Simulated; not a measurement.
Results of PBEsol (PAW) for corundum Cr2O3.

Settings: plane-wave cutoff 520 eV, 8×8×8 k mesh, Fermi–Dirac smearing 0.01 eV, spin-polarised with opposed moments, scalar-relativistic PAW data made under PBE.

Response to compression and expansion:

Shape and atoms are relaxed at each volume.

```csv
V (Å³/atom),P (GPa),direct gap at Γ (eV),smallest gap on the k mesh (eV),c (Å)
8.921,9.46,1.389,1.297,13.665
9.106,4.54,1.493,1.354,13.692
9.292,0.00,1.578,1.396,13.731
9.478,-4.17,1.642,1.428,13.780
9.664,-7.98,1.681,1.452,13.834
```

The fundamental gap (1.38 eV at the equilibrium volume, with added k points) lies elsewhere than Γ–Γ.

Measured, for comparison: band gap 3.3 ± 0.1 eV (temperature not stated, not corrected to a static lattice, middle of the range; as tabulated in Medasani et al. (2019), arXiv:1904.04625).

Note: without U or exact exchange, gaps and moments of open d shells tend to come out too small; the bulk modulus comes from volumes at which shape and atoms were relaxed.
